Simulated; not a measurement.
SnSe:
Space group Pnma (No. 62); a = 8.184 Å, b = 4.126 Å, c = 6.094 Å, α = β = γ = 90.00°

```tsv
atom	site	symmetry	x	y	z
Sn	4c	.m.	0.1040	0.2500	0.8135
Se	4c	.m.	0.1638	0.2500	0.3668
```

Relaxed with PBEsol. DFT-PBEsol with PAW potentials gives no gap.

Question: What gap does HSE06 give on the same cell (PAW)?

Answer: 0.33 eV. The hybrid was solved on a coarser mesh and at special points; the gap given is the minimum over both. On such a mesh it can open a false gap in a semimetal.

```csv
k,v1 PBEsol,c1 PBEsol,v1 HSE06,c1 HSE06
Γ,-0.06,1.06,___,___
X,-0.61,2.07,___,___
Z,-0.28,0.80,-0.26,1.32
U,-1.28,1.37,___,___
Y,-0.90,0.64,-0.98,1.14
S,-1.86,2.07,-2.08,2.64
T,-0.30,-0.15,-0.29,0.33
R,-1.46,1.34,___,___
```

Question: Top valence (v1) and lowest conduction level (c1) in eV from each method's valence maximum (which need not be a listed point): supply the withheld HSE06 values.

Answer: 
- U, v1 HSE06: -1.38
- U, c1 HSE06: 1.87
- X, v1 HSE06: -0.71
- X, c1 HSE06: 2.66
- R, v1 HSE06: -1.63
- R, c1 HSE06: 1.88
- Γ, v1 HSE06: 0.00
- Γ, c1 HSE06: 1.54

Cost on shared cores: the PBEsol run (SCF on a 5×10×7 mesh, then bands and DOS) very roughly 5 core-minutes, the HSE06 run (SCF on 2×4×3, then a few points) roughly 9 core-minutes; the tasks are unlike.

Symmetry was held in the PBEsol relaxation. The volume moved by 32 % from the start of the relaxation. The measured gap is 0.91 eV (compiled measured gap; kind and temperature not stated; temperature not stated; as given in Manish Kothakonda, Aaron D. Kaplan, Eric B. Isaacs et al., ACS Materials Au (2022), arXiv:2208.02841), which this level misses. Scalar-relativistic: spin–orbit coupling is off unless named, which matters more the heavier the elements.

Potentials: the later of the program's two PAW sets.
